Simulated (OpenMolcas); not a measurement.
**PBE0/def2-SVP run of HF (hydrogen fluoride)**

Aim: an optimisation with harmonic vibrations of HF (hydrogen fluoride). 

The results are computed with OpenMolcas 26.06.

1 further run of the same task is left out (set aside as unsound or not needed).

**What was measured.**

NIST CCCBDB quotes, for the gas: dipole moment 1.82 D.

How close the calculation comes is told below.

## Step 1: The molecule

The species is HF (2 atoms), meant as a singlet with charge 0. As SMILES, `F`. Geometry: relaxed at PBE0-D4/def2-TZVP. The run starts from this shape.

Bond lengths: F1–H2 0.920 Å.

## Step 2: An optimisation with harmonic vibrations at PBE0/def2-SVP

The input, job.input:

```
&GATEWAY
  BasLib
  $CurrDir
  Coord
  2
  angstrom
  F       -0.390000       0.144600      -0.196400
  H        0.390000      -0.144600       0.196400
  Basis
  def2-SVP
  Group
  NoSym
>>> EXPORT MOLCAS_MAXITER=50
>>> Do While

&SEWARD

&SCF
  KSDFT
  PBE0
  PrOrbitals
  0

&SLAPAF
>>> EndDo
>>> COPY $Project.Opt.xyz $CurrDir/final.xyz
>>> COPY $Project.slapaf.h5 $CurrDir/final.slapaf.h5

&MCKINLEY
```

The basis set def2-SVP is read from a file made from the Basis Set Exchange's data (not shown).

On the command line:

```console
$ export MOLCAS_MEM=1860
$ pymolcas job.input > job.log
```

What it wrote:

```text
--- Start Module: gateway ---
[...]
--- Stop Module: gateway /rc=_RC_ALL_IS_WELL_ ---
[...]
      Basis functions           19
[...]
       Convergence after   8 Iterations
[...]
::    Total KS-DFT energy                            -100.2583664171
[...]
 *              Molecular gradients               *
 **************************************************
  Irreducible representation: a
 ------------------------------------------------------------------------------------------
                              X                       Y                       Z
 ------------------------------------------------------------------------------------------
  F1                2.48225052879469E-04   -9.20342118537754E-05    1.25003590677464E-04
  H2               -2.48225052879469E-04    9.20342118537754E-05   -1.25003590676576E-04
 ------------------------------------------------------------------------------------------
[...]
 Geometry is converged in   2 iterations to a Minimum Structure
*****************************************************************************************************************
*****************************************************************************************************************
++ Geometry section
********************************************************************************
  Geometrical information of the final structure
********************************************************************************
  NOTE: on convergence the final predicted structure will be printed here.
  This is not identical to the structure printed in the head of the output.
 *********************************************************
[...]
       Convergence after   2 Iterations
[...]
::    Total KS-DFT energy                            -100.2583664852
[...]
      Total spin, S                                     0.0000000000
[...]
      Total electronic charge=   10.000000
      Total            charge=   -0.000000
[...]
      Dipole Moment (debye):
      Origin of the operator (angstrom)=   -0.3508    0.1301   -0.1767
                   X=  1.5781E+00               Y= -5.8510E-01               Z=  7.9470E-01           Total=  1.8612E+00
      Quadrupole Moment (debye*angstrom):
[...]
--- Start Module: alaska ---
[...]
--- Stop Module: alaska /rc=_RC_ALL_IS_WELL_ ---
--- Start Module: slapaf ---
[...]
     Frequency:      4163.06
[...]
        Frequency:         4163.06 cm-1
      ---------------------------------
[...]
--- Stop Module: slapaf /rc=_RC_ALL_IS_WELL_ ---
[...]
```

Wall time 5.4 s (1 thread of Intel Xeon 6975P-C (Granite Rapids), shared host); peak memory 0.38 GiB.

## Step 3: What came out

At PBE0/def2-SVP:

```
           quantity          value
       total energy  -100.25837 Eh
      dipole moment         1.86 D
        HOMO energy      -10.92 eV
        LUMO energy        1.81 eV
      HOMO–LUMO gap       12.73 eV
harmonic wavenumber      4163 cm⁻¹
  zero-point energy    24.9 kJ/mol
```

**Reading.** At the final geometry: Bond lengths: F1–H2 0.920 Å. The one mode is real, so the shape is a minimum at this level. The measured dipole moment is 1.82 D (NIST CCCBDB); the computed value is 0.04 D (2.3 %) too high.
